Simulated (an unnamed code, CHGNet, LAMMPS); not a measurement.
**How well does each level of theory give the c axis length of rutile GeO₂?**

Reference value: 2.862 Å (measured, room temperature, no zero-point or thermal correction; as tabulated in Hiroi (2015), arXiv:1503.02262).

Task: What do ionic model pedone2006, CHGNet-r²SCAN, LDA, BLYP, PBE, PBEsol, RPBE, PBE-D3(BJ), PBEsol-D3(BJ), r²SCAN-D4, r²SCAN+rVV10, HSE06 give, and how far is each from the reference?

Result: 
```tsv
level (code)	value (Å)	difference (%)
ionic model pedone2006 (rigid ions, LAMMPS)	2.880	+0.63
CHGNet-r²SCAN	2.877	+0.52
LDA (unnamed code)	2.865	+0.10
BLYP (unnamed code)	2.925	+2.20
PBE (unnamed code)	2.905	+1.50
PBEsol (unnamed code)	2.884	+0.77
RPBE (unnamed code)	2.915	+1.85
PBE-D3(BJ) (unnamed code)	2.899	+1.29
PBEsol-D3(BJ) (unnamed code)	2.878	+0.56
r²SCAN-D4 (unnamed code)	2.867	+0.17
r²SCAN+rVV10 (unnamed code)	2.869	+0.24
HSE06 (unnamed code)	2.862	0.00
```

The reference is not for a static lattice or low temperature, so close values are not ranked against it. Off by more than 1.75 %, or 2.45 % on the side where a correction would as a rule narrow the miss (bounds picked here): BLYP (+2.20 %), RPBE (+1.85 %).

The measured value isn't corrected to a static lattice, so vibrations enter the comparison.  Cutoffs and k meshes differ between the levels. The unnamed code's density-functional and Hartree–Fock values are scalar-relativistic unless marked +SOC, with PAW data made under PBE.

Empirical potentials (ionic model pedone2006) are fitted to chosen data: where that held the value shown, agreement is built in, and what lay outside the fit can be far off. Machine-learned potentials (CHGNet-r²SCAN) are trained on DFT data: a solid inside that data is no test of them.

Differences are worked out from the printed values.

The unnamed code is a program for electronic structure.
